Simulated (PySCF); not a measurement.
# SO2 (sulfur dioxide): HF/ANO-RCC-MB (sfX2C, density fitting)

What is the vertical singlet–triplet gap of SO2 (sulfur dioxide) at HF/ANO-RCC-MB (sfX2C, density fitting)? The job is set up through a Python script.

The results are computed with PySCF 2.14.0.

**What is known from experiment.**

In its ground state SO$_2$ is a bent molecule with two equivalent, short S–O bonds of multiple-bond character, whose motions are a symmetric stretch $\nu_1$, a bend $\nu_2$ and an antisymmetric stretch $\nu_3$.

For the ground state, FTIR absorption of 1000 µL/L SO$_2$ in SF$_6$ at about atmospheric pressure has its characteristic peak at $1360$ cm$^{-1}$ [2]. The source calls this the symmetrical stretch [2], but the position is that of $\nu_3$; $\nu_1$ lies well below it. The monomer in its stable site in solid argon at 10 K has $\nu_3$ at $1355.0$ cm$^{-1}$ [3], and the small difference may come from the matrix.

Most of the values here are for the excited $\tilde{C}\,^1B_2$ state. Its 0–0 origin, from rotationally resolved UV spectra of earlier work, is $42573.450 \pm 0.004$ cm$^{-1}$ (uncertainties for this state are $2\sigma$) [1]. This origin includes the change in zero-point energy, which puts it roughly 700 cm$^{-1}$ below the difference between the potential minima. The same earlier work gives $\nu_2 = 377.483 \pm 0.004$ cm$^{-1}$, and a Coriolis-deperturbed fit based on earlier data gives $\nu_1 = 960.047 \pm 0.019$ cm$^{-1}$ [1].

IR-UV double resonance fluorescence in a supersonic jet places the $\nu_3$ fundamental at $212.576 \pm 0.006$ cm$^{-1}$ and the deperturbed levels $(0,0,3)$ and $(0,0,5)$ at $890.943 \pm 0.011$ and $1595.795 \pm 0.013$ cm$^{-1}$ [1]. The step from one to three quanta is thus 678 cm$^{-1}$, more than three times the fundamental, so no harmonic ladder describes this mode. Combination levels include $(0,1,1)$ at $582.196 \pm 0.010$ cm$^{-1}$, also deperturbed, and $(1,0,1)$ at $1261.311 \pm 0.007$ cm$^{-1}$ [1].

The effective rotational constants of the $\tilde{C}$ zero-point level, again from earlier work, are $A = 1.15050 \pm 0.00009$, $B = 0.34751 \pm 0.00005$ and $C = 0.26537 \pm 0.00004$ cm$^{-1}$ [1]. With one quantum of $\nu_3$ they become $1.1474 \pm 0.0016$, $0.3444 \pm 0.0005$ and $0.2614 \pm 0.0004$ cm$^{-1}$ [1].

In the absorption band between 190 and 220 nm, trace SO$_2$ in SF$_6$ has a peak at $205.79$ nm, located from the common zero of first-derivative spectra taken with an excimer lamp [4]. It is a single vibronic feature and not a vertical excitation energy.

Double ionisation of an effusive jet by $40.81$ eV photons, followed by electron and ion coincidences, yields O$_2^+$ + S$^+$ with an onset at about $35.3$ eV and peak intensity at about $36.2$ eV [5]. The channel arises from dication states in the region of $^3B_1$, $^1B_1$ and $^1B_2$, and its onset is well above the thermodynamic threshold for ground-state products [5].

Sources

[1] "Observation of b$_2$ symmetry vibrational levels of the SO$_2$ $\tilde{\mbox{C}}$ $^1$B$_2$ state: Vibrational level staggering, Coriolis interactions, and rotation-vibration constants" (2016, arXiv:1604.06817)
[2] "Electrochemical and Infrared Absorption Spectroscopy Detection of SF6 Decomposition Products" (2017, doi:10.3390/s17112627)
[3] "Structure and IR Spectroscopic Properties of HNCO Complexes with SO2 Isolated in Solid Argon" (2021, doi:10.3390/molecules26216441)
[4] "Application of Excimer Lamp in Quantitative Detection of SF6 Decomposition Component SO2" (2021, doi:10.3390/s21248165)
[5] "Abiotic molecular oxygen production -- ionic pathway from sulphur dioxide" (2021, arXiv:2108.12672)

The runs below aren't set against these values.

## (1) The structure to begin with

SO2: 3 atoms, total charge 0, spin state singlet. As SMILES, `O=S=O`. Geometry: relaxed at GFN2-xTB.

Bond lengths: O1–S2 1.434 Å, S2–O3 1.434 Å. Angles: O1–S2–O3 116.4°.

## (2) Energy and forces at HF/ANO-RCC-MB (sfX2C, density fitting)

calc.py reads:

```python
from pyscf import gto, scf

molecule = gto.M(
    atom='''
O       -0.970250       0.629650      -0.459050
S        0.280030       0.371410       0.194090
O        0.690220      -1.001060       0.264960
''',
    basis='ano-rcc-mb',
    verbose=4,
    max_memory=1860,
)

mf = scf.RHF(molecule)
mf = mf.sfx2c1e()
mf = mf.density_fit()
mf.kernel()

etot = mf.e_tot
print('Final energy', etot)
grad = mf.nuc_grad_method().kernel()
```

Command:

```
$ OMP_NUM_THREADS=1 python calc.py
```

The log of the run:

```text
PySCF version 2.14.0

[INPUT] num. atoms = 3
[INPUT] num. electrons = 32
[INPUT] charge = 0
[INPUT] spin (= nelec alpha-beta = 2S) = 0
[INPUT] symmetry False subgroup None
[INPUT] Mole.unit = angstrom
[INPUT] Symbol           X                Y                Z      unit          X                Y                Z       unit  Magmom
[INPUT]  1 O     -0.970250000000   0.629650000000  -0.459050000000 AA   -1.833506772359   1.189866054332  -0.867478777482 Bohr   0.0
[INPUT]  2 S      0.280030000000   0.371410000000   0.194090000000 AA    0.529180006662   0.701863179925   0.366776943517 Bohr   0.0
[INPUT]  3 O      0.690220000000  -1.001060000000   0.264960000000 AA    1.304326765697  -1.891729234257   0.500701833965 Bohr   0.0

nuclear repulsion = 108.356578936616
number of shells = 6
number of NR pGTOs = 135
number of NR cGTOs = 19
basis = ano-rcc-mb
ecp = {}

******** <class 'pyscf.df.df_jk.DFsfX2C1eRHF'> ********
method = DFsfX2C1eRHF
initial guess = minao
damping factor = 0
level_shift factor = 0
DIIS = <class 'pyscf.scf.diis.CDIIS'>
diis_start_cycle = 1
diis_space = 8
diis_damp = 0
SCF conv_tol = 1e-09
SCF conv_tol_grad = None
SCF max_cycles = 50
direct_scf = False

******** <class 'pyscf.x2c.sfx2c1e.SpinFreeX2CHelper'> ********
approx = 1e
xuncontract = 1
Set gradient conv threshold to 3.16228e-05
Initial guess from minao.
******** <class 'pyscf.df.df.DF'> ********
auxbasis = None
ETB for S: l = 0, exps = 0.0985152 * 2^n , n = 0..18
ETB for S: l = 1, exps = 0.08256295201699125 * 2^n , n = 0..15
ETB for S: l = 2, exps = 0.0691938 * 2^n , n = 0..12
ETB for O: l = 0, exps = 0.134166 * 2^n , n = 0..15
ETB for O: l = 1, exps = 0.11002269394993017 * 2^n , n = 0..12
ETB for O: l = 2, exps = 0.090224 * 2^n , n = 0..10

WARN: Even tempered Gaussians are generated as DF auxbasis for  S O

init E= -549.189340612251
  HOMO = -0.318260200981532  LUMO = -0.102835372555455  gap/eV = 5.86201
cycle= 1 E= -547.794916564036  delta_E= 1.39  |g|= 0.541  |ddm|=  3.2
  HOMO = -0.413684694483567  LUMO = -0.0210923622175873  gap/eV = 10.68298
cycle= 2 E= -547.921591433008  delta_E= -0.127  |g|= 0.181  |ddm|= 1.22
  HOMO = -0.481761606284767  LUMO = -0.03148008785396  gap/eV = 12.25278
cycle= 3 E= -547.933121777873  delta_E= -0.0115  |g|= 0.0296  |ddm|= 0.251
  HOMO = -0.478364999631242  LUMO = -0.0232442956552246  gap/eV = 12.38447
cycle= 4 E= -547.933825484639  delta_E= -0.000704  |g|= 0.00387  |ddm|= 0.116
  HOMO = -0.47875610216611  LUMO = -0.0251069226342531  gap/eV = 12.34442
cycle= 5 E= -547.93383962617  delta_E= -1.41e-05  |g|= 0.00145  |ddm|= 0.0165
  HOMO = -0.478962959061278  LUMO = -0.0249363992693007  gap/eV = 12.35469
cycle= 6 E= -547.933841069155  delta_E= -1.44e-06  |g|= 0.00109  |ddm|= 0.00544
  HOMO = -0.479042960935802  LUMO = -0.0248787677814432  gap/eV = 12.35844
cycle= 7 E= -547.933841644034  delta_E= -5.75e-07  |g|= 0.000284  |ddm|= 0.00244
  HOMO = -0.479093515791249  LUMO = -0.0249109025934227  gap/eV = 12.35894
cycle= 8 E= -547.93384173705  delta_E= -9.3e-08  |g|= 1.55e-05  |ddm|= 0.00149
  HOMO = -0.479095325448877  LUMO = -0.0248992096786827  gap/eV = 12.35931
cycle= 9 E= -547.933841737239  delta_E= -1.9e-10  |g|= 3.89e-06  |ddm|= 5.9e-05
  HOMO = -0.479095081209937  LUMO = -0.0249003697260546  gap/eV = 12.35927
Extra cycle  E= -547.933841737251  delta_E= -1.16e-11  |g|= 1.92e-06  |ddm|= 9.75e-06
converged SCF energy = -547.933841737251
Final energy -547.9338417372506

******** <class 'pyscf.df.grad.rhf.Gradients'> for <class 'pyscf.df.df_jk.DFsfX2C1eRHF'> ********
unit = Eh/Bohr
--------------- DFsfX2C1eRHF gradients ---------------
         x                y                z
0 O     0.2850908276    -0.0464816811     0.1503112473
1 S    -0.2024147552    -0.2679512627    -0.1402370839
2 O    -0.0826760724     0.3144329438    -0.0100741635
----------------------------------------------
```

Wall time 1.4 s (1 thread of Arm Neoverse V2, shared host); peak memory 0.13 GiB.

## (3) The triplet, same level

input.py reads:

```python
from pyscf import gto

mol = gto.Mole()
mol.atom = 'O -0.970250 0.629650 -0.459050; S 0.280030 0.371410 0.194090; O 0.690220 -1.001060 0.264960'
mol.basis = 'ano-rcc-mb'
mol.verbose = 4
mol.spin = 2
mol.max_memory = 1860
mol.build()

mf = mol.UHF()
mf = mf.sfx2c1e()
mf = mf.density_fit()
mf.kernel()
if not mf.converged:
    mf = mf.newton().run(mf.mo_coeff, mf.mo_occ)

energy = mf.e_tot
print('E = %.10f Eh' % energy)
grad = mf.nuc_grad_method().kernel()
```

Command:

```
$ OMP_NUM_THREADS=1 python input.py
```

The log of the run:

```text
PySCF version 2.14.0

[INPUT] num. atoms = 3
[INPUT] num. electrons = 32
[INPUT] charge = 0
[INPUT] spin (= nelec alpha-beta = 2S) = 2
[INPUT] symmetry False subgroup None
[INPUT] Mole.unit = angstrom
[INPUT] Symbol           X                Y                Z      unit          X                Y                Z       unit  Magmom
[INPUT]  1 O     -0.970250000000   0.629650000000  -0.459050000000 AA   -1.833506772359   1.189866054332  -0.867478777482 Bohr   0.0
[INPUT]  2 S      0.280030000000   0.371410000000   0.194090000000 AA    0.529180006662   0.701863179925   0.366776943517 Bohr   0.0
[INPUT]  3 O      0.690220000000  -1.001060000000   0.264960000000 AA    1.304326765697  -1.891729234257   0.500701833965 Bohr   0.0

nuclear repulsion = 108.356578936616
number of shells = 6
number of NR pGTOs = 135
number of NR cGTOs = 19
basis = ano-rcc-mb
ecp = {}

******** <class 'pyscf.df.df_jk.DFsfX2C1eUHF'> ********
method = DFsfX2C1eUHF
initial guess = minao
damping factor = 0
level_shift factor = 0
DIIS = <class 'pyscf.scf.diis.CDIIS'>
diis_start_cycle = 1
diis_space = 8
diis_damp = 0
SCF conv_tol = 1e-09
SCF conv_tol_grad = None
SCF max_cycles = 50
direct_scf = False
number electrons alpha = 17  beta = 15

******** <class 'pyscf.x2c.sfx2c1e.SpinFreeX2CHelper'> ********
approx = 1e
xuncontract = 1
Set gradient conv threshold to 3.16228e-05
******** <class 'pyscf.df.df.DF'> ********
auxbasis = None
ETB for S: l = 0, exps = 0.0985152 * 2^n , n = 0..18
ETB for S: l = 1, exps = 0.08256295201699125 * 2^n , n = 0..15
ETB for S: l = 2, exps = 0.0691938 * 2^n , n = 0..12
ETB for O: l = 0, exps = 0.134166 * 2^n , n = 0..15
ETB for O: l = 1, exps = 0.11002269394993017 * 2^n , n = 0..12
ETB for O: l = 2, exps = 0.090224 * 2^n , n = 0..10

WARN: Even tempered Gaussians are generated as DF auxbasis for  S O

init E= -549.189340612251
[... the frontier-level lines of each cycle are left out ...]


cycle= 1 E= -547.758106677118  delta_E= 1.43  |g|= 0.366  |ddm|= 2.34
cycle= 2 E= -547.885306362222  delta_E= -0.127  |g|= 0.115  |ddm|= 0.837
cycle= 3 E= -547.895729852986  delta_E= -0.0104  |g|= 0.0366  |ddm|= 0.164
cycle= 4 E= -547.898414276663  delta_E= -0.00268  |g|= 0.0101  |ddm|= 0.14
cycle= 5 E= -547.898702531199  delta_E= -0.000288  |g|= 0.00347  |ddm|= 0.0475
cycle= 6 E= -547.898743093759  delta_E= -4.06e-05  |g|= 0.00125  |ddm|= 0.0194
cycle= 7 E= -547.898748285277  delta_E= -5.19e-06  |g|= 0.000559  |ddm|= 0.00655
cycle= 8 E= -547.898748862253  delta_E= -5.77e-07  |g|= 0.000268  |ddm|= 0.00173
cycle= 9 E= -547.898749076693  delta_E= -2.14e-07  |g|= 0.000108  |ddm|= 0.00143
cycle= 10 E= -547.898749130863  delta_E= -5.42e-08  |g|= 0.000111  |ddm|= 0.000498
cycle= 11 E= -547.898749130539  delta_E= 3.24e-10  |g|= 0.000112  |ddm|= 1.26e-05
cycle= 12 E= -547.898749054656  delta_E= 7.59e-08  |g|= 6.7e-05  |ddm|= 0.000836
cycle= 13 E= -547.898749014184  delta_E= 4.05e-08  |g|= 1.33e-05  |ddm|= 0.00105
cycle= 14 E= -547.898749013678  delta_E= 5.06e-10  |g|= 3.13e-06  |ddm|= 0.00016
Extra cycle  E= -547.898749013699  delta_E= -2.07e-11  |g|= 2.12e-06  |ddm|= 8.15e-06
converged SCF energy = -547.898749013699  <S^2> = 2.0538203  2S+1 = 3.0356682
E = -547.8987490137 Eh

******** <class 'pyscf.df.grad.uhf.Gradients'> for <class 'pyscf.df.df_jk.DFsfX2C1eUHF'> ********
unit = Eh/Bohr
--------------- DFsfX2C1eUHF gradients ---------------
         x                y                z
0 O     0.3492009980    -0.0750084076     0.1820998449
1 S    -0.2322334890    -0.3075739821    -0.1609127588
2 O    -0.1169675091     0.3825823897    -0.0211870860
----------------------------------------------
```

It took 1.5 s on 1 thread of Arm Neoverse V2, shared host; peak memory 0.14 GiB.

## (4) Results

Level: HF/ANO-RCC-MB (sfX2C, density fitting).

```
                                        quantity          value
                           singlet: total energy  -547.93384 Eh
                          singlet: dipole moment         2.35 D
                            singlet: HOMO energy      -13.04 eV
                            singlet: LUMO energy       -0.68 eV
                          singlet: HOMO–LUMO gap       12.36 eV
               singlet: largest force on an atom    18.713 eV/Å
                           triplet: total energy  -547.89875 Eh
                          triplet: dipole moment         1.65 D
     triplet: HOMO energy (highest over α and β)      -11.61 eV
      triplet: LUMO energy (lowest over α and β)       -0.98 eV
                                   triplet: ⟨S²⟩          2.054
               triplet: largest force on an atom    21.476 eV/Å
vertical energy of the triplet above the singlet       0.955 eV
```

At this shape the triplet lies 0.95 eV (22.0 kcal/mol) above the singlet. The largest force (singlet) is 18.71 eV/Å: the shape isn't a stationary point for this species at this level. In a minimal basis such a difference can be off by several eV, whatever the method.
